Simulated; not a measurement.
MgTe (wurtzite, P6_3mc), LDA (plane waves, PAW), all energies at zero smearing, with the estimated change up to a 700 eV cutoff added, with one set of potentials and settings (totals compare only within such a set). Cell of 4 atoms (2 Mg, 2 Te): -17460.987 eV.

```json
[
 {"element": "Mg", "reference phase": "P6_3/mmc, 2 atoms in the cell", "E (eV/atom)": "-1901.6031"},
 {"element": "Te", "reference phase": "P3_121, 3 atoms in the cell", "E (eV/atom)": "-6827.2001"}
]
```

Formation energy per atom, worked out: (-17460.987 − 2×(-1901.6031) − 2×(-6827.2001))/4 = -0.845 eV/atom (-82 kJ per mol of atoms), at 0 K, without zero-point energy or fitted corrections.

Measured, for comparison: ΔH_f (eV/atom) -1.08 [room temperature; 298 K; as given in Yubo Zhang, Daniil A. Kitchaev, Julia Yang et al., npj Computational Materials (2018), doi:10.1038/s41524-018-0065-z] against -0.85. The calculation is for a static lattice.

Symmetry was held in the LDA relaxation; of distortions, only those at the zone centre were tested. The references are the lowest solids computed at this level, not always the standard phases. Scalar-relativistic: spin–orbit coupling is off unless named, which matters more the heavier the elements.

Potentials: the later of the program's two PAW sets.
